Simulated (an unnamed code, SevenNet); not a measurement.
How well does each level of theory give the elastic constant C12 of hcp Cd?

Reference value: 39.5 GPa (measured, temperature not stated, not corrected to a static lattice; as tabulated in Blaschke (2019), arXiv:1902.02451).

| level (code) | value (GPa) | cell (Å³/atom) |
|---|---|---|
| SevenNet-l3i5 (SevenNet) | 43.7 | 23.05 |
| LDA (unnamed code) | ? | 20.06 |
| PBE (unnamed code) | ? | 22.89 |
| PBEsol (unnamed code) | 46.9 | 21.02 |
| r²SCAN (unnamed code) | 41.3 | 21.98 |
| HSE06 (unnamed code) | 27.3 | 22.59 |

Question: Complete the blanks.

Answer: 
- LDA (unnamed code), value (GPa): 57.2
- PBE (unnamed code), value (GPa): 38.4

Differences against the reference: SevenNet-l3i5 +10.6 %, LDA +45 %, PBE -2.8 %, PBEsol +18.7 %, r²SCAN +4.6 %, HSE06 -31 %.

The reference's temperature isn't stated, so close values are not ranked against it. Off by more than 25 % (a bound picked here): LDA (+45 %), HSE06 (-31 %). LDA also has the smallest cell of the table.

The reference has no zero-point or thermal correction, while the calculations are for a static lattice, so the differences are not the levels' errors alone.  HSE06 was run on a 12×12×6 k mesh, the other functionals on 24×24×12. Hybrids on metals are sensitive to the k mesh, so part of the HSE06 difference may be numerical. Each level is taken at its own relaxed cell. Cutoffs and k meshes differ between the levels. The unnamed code's density-functional and Hartree–Fock values are scalar-relativistic unless marked +SOC, with PAW data made under PBE.

Machine-learned potentials (SevenNet-l3i5) are trained on DFT data, which may include these solids.

Differences are worked out from the printed values.
